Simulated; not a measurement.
Species: CH4S, charge 0, singlet. CH4S (SMILES CS).
B3LYP-D3(BJ)/def2-TZVP minimum from the program:
```
C
H 1 1.0879
H 1 1.0879 2 110.33
H 1 1.0886 2 108.79 3 -119.26
S 1 1.8231 2 111.32 4 -116.63
H 5 1.3429 1 97.06 2 -61.78
```
Charge 0, spin multiplicity 1.

Total energies in hartree. Open shells are spin-unrestricted; no spin-orbit coupling. Correlated methods leave the cores frozen. No relativity. Where a partner has so few electrons that a lower coupled-cluster level is exact, that level stands in.

| species | HF/cc-pV(T+d)Z | CCSD(T)/cc-pV(T+d)Z | HF/cc-pV(Q+d)Z | CCSD(T)/cc-pV(Q+d)Z | CCSD(T)/cc-pV(D+d)Z | CCSDT(Q)/cc-pV(D+d)Z |
|---|---|---|---|---|---|---|
| 1: CH4S (methanethiol, SMILES SC) | -437.75855 | -438.17177 | -437.76503 | -438.20283 | -438.06168 | -438.06294 |
| 2: C (triplet) | -37.69157 | -37.78076 | -37.69331 | -37.78654 | -37.76038 | -37.76071 |
| 3: S (triplet) | -397.50938 | -397.65444 | -397.51264 | -397.66785 | -397.60412 | -397.60456 |
| 4: H (doublet) | -0.49981 | -0.49981 | -0.49995 | -0.49995 | -0.49928 | -0.49928 |

Q: Work out the enthalpy of formation at 298 K (by atomisation, with harmonic B3LYP-D3(BJ) thermal terms and the atoms' measured values of the G2/97 table; no spin-orbit terms) in kcal/mol: take Hartree-Fock from cc-pV(Q+d)Z, extrapolate the CCSD(T) correlation energy as X^-3 (X = 3, 4), and add CCSDT(Q) - CCSD(T) in cc-pV(D+d)Z. The further terms named in the bracket sum to +0.74654 hartree. 1 hartree = 627.51 kcal/mol.

A: 
Species 1: correlation (64·(-0.43780) - 27·(-0.41322))/37 = -0.45574; step -0.00126; E1 = -437.76503 + (-0.45574) + (-0.00126) = -438.22203
Species 2: correlation (64·(-0.09323) - 27·(-0.08919))/37 = -0.09618; step -0.00033; E2 = -37.69331 + (-0.09618) + (-0.00033) = -37.78982
Species 3: correlation (64·(-0.15521) - 27·(-0.14506))/37 = -0.16262; step -0.00044; E3 = -397.51264 + (-0.16262) + (-0.00044) = -397.67570
Species 4: correlation (64·(0.00000) - 27·(0.00000))/37 = 0.00000; step +0.00000; E4 = -0.49995 + (0.00000) + (+0.00000) = -0.49995
+1·E1 -1·E2 -1·E3 -4·E4 +0.74654 = -0.01017 hartree = -6.4 kcal/mol. Measured: -5.5 kcal/mol, -23.0 kJ/mol (G2/97 table in ASE (Curtiss et al.)); atomic spin-orbit terms, which the calculations lack, would raise the computed values. The composite differs from it by -0.9 kcal/mol; core, relativistic and spin-orbit terms are not in it.
